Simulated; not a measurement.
**How well does each level of theory give the magnetic moment of rutile MnF₂?**

Reference value: 5 μB (measured, temperature not stated, site moment of the metal atom, antiferromagnet; as tabulated in Tekliye and Gautam (2024), arXiv:2401.10832).

```tsv
level (code)	value (μB)	cell (Å³/atom)
LDA	4.01	12.17
BLYP	[?]	13.11
PBE	[?]	13.49
PBEsol	4.10	12.85
RPBE	4.15	13.11
r²SCAN	4.22	13.00
B3LYP (VWN-RPA form)	4.24	13.11
HSE06	4.28	13.25
PBE0	4.26	13.11
r²SCAN0	4.29	13.11
Hartree–Fock	[?]	13.11
```

Q: Some entries are withheld; supply them.

A: 
- BLYP, value (μB): 4.13
- PBE, value (μB): 4.17
- Hartree–Fock, value (μB): 4.41

Differences against the reference: LDA -0.99 μB, BLYP -0.87 μB, PBE -0.83 μB, PBEsol -0.90 μB, RPBE -0.85 μB, r²SCAN -0.78 μB, B3LYP (VWN-RPA form) -0.76 μB, HSE06 -0.72 μB, PBE0 -0.74 μB, r²SCAN0 -0.71 μB, Hartree–Fock -0.59 μB.

The computed moment is smallest with LDA (4.01 μB) and largest with Hartree–Fock (4.41 μB). All 11 values lie below the reference, but a sphere about Mn leaves out part of the spin density, so these differences are not the levels' own misses and don't rank them. With smooth site weights in place of the sphere, LDA gives 4.18 μB and PBE 4.26 μB.

Computed moments are spin moments: for ferromagnetic elements the cell's total per atom, else within a sphere about the site; measured ones can hold an orbital part. Other magnetic orders were not compared. Spin-polarised runs: LDA (opposed moments), BLYP (opposed moments), PBE (opposed moments), PBEsol (opposed moments), RPBE (opposed moments), r²SCAN (opposed moments), B3LYP (VWN-RPA form) (opposed moments), HSE06 (opposed moments), PBE0 (opposed moments), r²SCAN0 (opposed moments), Hartree–Fock (opposed moments). Values are at the measured cell (atoms relaxed with PBEsol); LDA at the level's own relaxed cell; PBE at the level's own relaxed cell; PBEsol at the level's own equilibrium cell; r²SCAN at the level's own relaxed cell; HSE06 at the level's own relaxed cell. Cutoffs and k meshes differ between the levels. The program's density-functional and Hartree–Fock values are scalar-relativistic unless marked +SOC, with PAW data made under PBE.

Differences are worked out from the printed values.
